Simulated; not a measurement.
Rh (fcc (Cu type)): measured values beside static-lattice DFT from the program (plane waves, PAW), each functional on its own relaxed cell.

Basis and source of the measured values:
- a, V: static lattice; 0 K; static lattice: zero-point anharmonic expansion removed; as given in Daniel Mejia-Rodriguez, S. B. Trickey, Physical review. B. (2018), arXiv:1807.09216
- B₀: static lattice; 0 K; corrected for temperature and zero-point phonon effects; as given in H. Levämäki, M. P. J. Punkkinen, K. Kokko et al., Physical Review B (2014), arXiv:1402.3671
- C11, C12, C44: temperature not stated; as given in Michael J. Mehl, Dimitrios A. Papaconstantopoulos, Physical review. B, Condensed matter (1996), arXiv:mtrl-th/9602003

```csv
quantity,measured,LDA,PBE,PBEsol,r²SCAN
a (Å),3.794,3.754,3.830,3.780,3.800
V (Å³/atom),13.65,13.23,14.05,13.50,13.72
B₀ (GPa),271,317,257,295,282
C11 (GPa),413,499,–,468,445
C12 (GPa),194,226,–,209,200
C44 (GPa),184,221,–,210,196
```

Errors where the measurement is reduced to the static lattice: a: LDA -1.1 %, PBE 1.0 %, PBEsol -0.4 %, r²SCAN 0.2 %; V: LDA -3.1 %, PBE 2.9 %, PBEsol -1.1 %, r²SCAN 0.5 %; B₀: LDA 17.1 %, PBE -5.2 %, PBEsol 9.0 %, r²SCAN 4.1 %.

Where the basis is not the static lattice, differences also hold thermal and zero-point effects, which the calculations leave out.

All cells were relaxed under the symmetry of their starts (and spin orders); stability against distortions was not tested throughout. Named crystals with no word on spin ran without spin polarisation. Spin–orbit coupling is left out wherever it is not named.

Potentials: the earlier of the program's two PAW sets. The files were generated under PBE; for other functionals the program regenerates the frozen cores, and for LDA and PBEsol the local potential too.

The program is a plane-wave DFT code.
